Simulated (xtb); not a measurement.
xtb input (GFN2-xTB):

```bash
xtb mol.xyz --gfn 2 --sp --chrg 0 --uhf 1
```
mol.xyz:
```
7

C     -0.89003452    -0.00503940     0.00658504
O     -0.81527396    -1.01562247     0.64008523
O      0.16868768     0.71691379    -0.45026202
H     -1.81180777     0.49694744    -0.30468965
C      1.42724168     0.27544195    -0.17823519
H      1.55398746    -0.63018598     0.38924230
H      2.20726758     0.90049269    -0.57323748
```

Output:

```
-----------------------------------------------------------
     |                   =====================                   |
     |                           x T B                           |
     |                   =====================                   |
     |                         S. Grimme                         |
     |          Mulliken Center for Theoretical Chemistry        |
     |                    University of Bonn                     |
      -----------------------------------------------------------

   xtb is free software: you can redistribute it and/or modify it under
   the terms of the GNU Lesser General Public License as published by
   the Free Software Foundation, either version 3 of the License, or
   (at your option) any later version.

   xtb is distributed in the hope that it will be useful,
   but WITHOUT ANY WARRANTY; without even the implied warranty of
   MERCHANTABILITY or FITNESS FOR A PARTICULAR PURPOSE.  See the
   GNU Lesser General Public License for more details.

   Cite this work as:
   * C. Bannwarth, E. Caldeweyher, S. Ehlert, A. Hansen, P. Pracht,
     J. Seibert, S. Spicher, S. Grimme, WIREs Comput. Mol. Sci., 2020, 11,
     e01493. DOI: 10.1002/wcms.1493

   for GFN2-xTB:
   * C. Bannwarth, S. Ehlert and S. Grimme., J. Chem. Theory Comput., 2019,
     15, 1652-1671. DOI: 10.1021/acs.jctc.8b01176
   for GFN1-xTB:
   * S. Grimme, C. Bannwarth, P. Shushkov, J. Chem. Theory Comput., 2017,
     13, 1989-2009. DOI: 10.1021/acs.jctc.7b00118
   for GFN0-xTB:
   * P. Pracht, E. Caldeweyher, S. Ehlert, S. Grimme, ChemRxiv, 2019, preprint.
     DOI: 10.26434/chemrxiv.8326202.v1
   for GFN-FF:
   * S. Spicher and S. Grimme, Angew. Chem. Int. Ed., 2020, 59, 15665-15673.
     DOI: 10.1002/anie.202004239

   for ALPB and GBSA implicit solvation:
   * S. Ehlert, M. Stahn, S. Spicher, S. Grimme, J. Chem. Theory Comput.,
     2021, 17, 4250-4261. DOI: 10.1021/acs.jctc.1c00471

   for ddCOSMO and CPCM-X implicit solvation:
   * M. Stahn, S. Ehlert, S. Grimme, J. Phys. Chem. A,
     2023, XX, XXXX-XXXX. DOI: 10.1021/acs.jpca.3c04382

   for DFT-D4:
   * E. Caldeweyher, C. Bannwarth and S. Grimme, J. Chem. Phys., 2017,
     147, 034112. DOI: 10.1063/1.4993215
   * E. Caldeweyher, S. Ehlert, A. Hansen, H. Neugebauer, S. Spicher,
     C. Bannwarth and S. Grimme, J. Chem. Phys., 2019, 150, 154122.
     DOI: 10.1063/1.5090222
   * E. Caldeweyher, J.-M. Mewes, S. Ehlert and S. Grimme, Phys. Chem. Chem. Phys.
     2020, 22, 8499-8512. DOI: 10.1039/D0CP00502A

   for sTDA-xTB:
   * S. Grimme and C. Bannwarth, J. Chem. Phys., 2016, 145, 054103.
     DOI: 10.1063/1.4959605

   in the mass-spec context:
   * V. Asgeirsson, C. Bauer and S. Grimme, Chem. Sci., 2017, 8, 4879.
[...]
                  HL-Gap            0.1012959 Eh            2.7564 eV
             Fermi-level           -0.3444894 Eh           -9.3740 eV

 SCC (total)                   0 d,  0 h,  0 min,  0.004 sec
 SCC setup                      ...        0 min,  0.000 sec (  3.890%)
 Dispersion                     ...        0 min,  0.000 sec (  1.181%)
 classical contributions        ...        0 min,  0.000 sec (  0.600%)
 integral evaluation            ...        0 min,  0.000 sec ( 11.215%)
 iterations                     ...        0 min,  0.002 sec ( 54.601%)
 molecular gradient             ...        0 min,  0.001 sec ( 23.554%)
 printout                       ...        0 min,  0.000 sec (  4.604%)

         :::::::::::::::::::::::::::::::::::::::::::::::::::::
         ::                     SUMMARY                     ::
         :::::::::::::::::::::::::::::::::::::::::::::::::::::
         :: total energy             -13.854473723582 Eh    ::
         :: gradient norm              0.030343467694 Eh/a0 ::
         :: HOMO-LUMO gap              2.756401612697 eV    ::
         ::.................................................::
         :: SCC energy               -13.970600938610 Eh    ::
         :: -> isotropic ES            0.032249731549 Eh    ::
         :: -> anisotropic ES          0.001309144514 Eh    ::
         :: -> anisotropic XC          0.002112077159 Eh    ::
         :: -> dispersion             -0.002527436601 Eh    ::
         :: repulsion energy           0.116127215029 Eh    ::
         :: add. restraining           0.000000000000 Eh    ::
         :: total charge               0.000000000000 e     ::
         :::::::::::::::::::::::::::::::::::::::::::::::::::::

           -------------------------------------------------
          |                Property Printout                |
           -------------------------------------------------

    * Orbital Energies and Occupations

         #    Occupation            Energy/Eh            Energy/eV
      -------------------------------------------------------------
         1        2.0000           -0.7681449             -20.9023
         2        2.0000           -0.7356794             -20.0189
         3        2.0000           -0.6956298             -18.9291
         4        2.0000           -0.6252564             -17.0141
         5        2.0000           -0.6046972             -16.4546
         6        2.0000           -0.6032615             -16.4156
         7        2.0000           -0.5656343             -15.3917
         8        2.0000           -0.5294407             -14.4068
         9        2.0000           -0.5180575             -14.0971
        10        2.0000           -0.4902115             -13.3393
        11        2.0000           -0.4420635             -12.0292
        12        1.0000           -0.3457300              -9.4078 (HOMO)
        13                         -0.2444341              -6.6514 (LUMO)
Note: The following floating-point exceptions are signalling: IEEE_UNDERFLOW_FLAG IEEE_DENORMAL
normal termination of xtb
        14                          0.0400984               1.0911
        15                          0.1092532               2.9729
        16                          0.1779397               4.8420
        17                          0.1950493               5.3076
        18                          0.3333555               9.0711
        19                          0.6355541              17.2943
      -------------------------------------------------------------
                  HL-Gap            0.1012959 Eh            2.7564 eV
             Fermi-level           -0.3444894 Eh           -9.3740 eV

     #   Z          covCN         q      C6AA      α(0)
     1   6 C        2.667     0.312    21.708     7.624
     2   8 O        0.856    -0.355    20.807     6.116
     3   8 O        1.706    -0.179    17.012     5.569
     4   1 H        0.924     0.038     2.479     2.462
     5   6 C        2.740     0.017    27.617     8.604
     6   1 H        0.926     0.086     1.920     2.167
     7   1 H        0.926     0.083     1.950     2.184

 Mol. C6AA /au·bohr⁶  :        522.986245
 Mol. C8AA /au·bohr⁸  :      11468.171617
 Mol. α(0) /au        :         34.724978

Wiberg/Mayer (AO) data.
largest (>0.10) Wiberg bond orders for each atom

 ---------------------------------------------------------------------------
     #   Z sym  total        # sym  WBO       # sym  WBO       # sym  WBO
 ---------------------------------------------------------------------------
     1   6 C    3.917 --     2 O    1.792     3 O    1.089     4 H    0.924
     2   8 O    2.083 --     1 C    1.792     3 O    0.155
     3   8 O    2.467 --     5 C    1.203     1 C    1.089     2 O    0.155
     4   1 H    0.999 --     1 C    0.924
     5   6 C    3.345 --     3 O    1.203     7 H    0.974     6 H    0.971
     6   1 H    0.993 --     5 C    0.971
     7   1 H    0.993 --     5 C    0.974
 ---------------------------------------------------------------------------

Topologies differ in total number of bonds
Writing topology from bond orders to xtbtopo.mol

molecular dipole:
                 x           y           z       tot (Debye)
 q only:        0.479       0.519      -0.327
   full:        0.422       0.648      -0.408       2.222
molecular quadrupole (traceless):
                xx          xy          yy          xz          yz          zz
 q only:        3.629      -1.400      -2.375       0.862       1.170      -1.255
  q+dip:        3.596      -2.014      -2.445       1.248       1.356      -1.151
   full:        3.475      -1.944      -2.808       1.209       2.231      -0.667

           -------------------------------------------------
          | TOTAL ENERGY              -13.854473723582 Eh   |
          | GRADIENT NORM               0.030343467694 Eh/α |
          | HOMO-LUMO GAP               2.756401612697 eV   |
           -------------------------------------------------

------------------------------------------------------------------------
------------------------------------------------------------------------
 total:
 SCF:
```
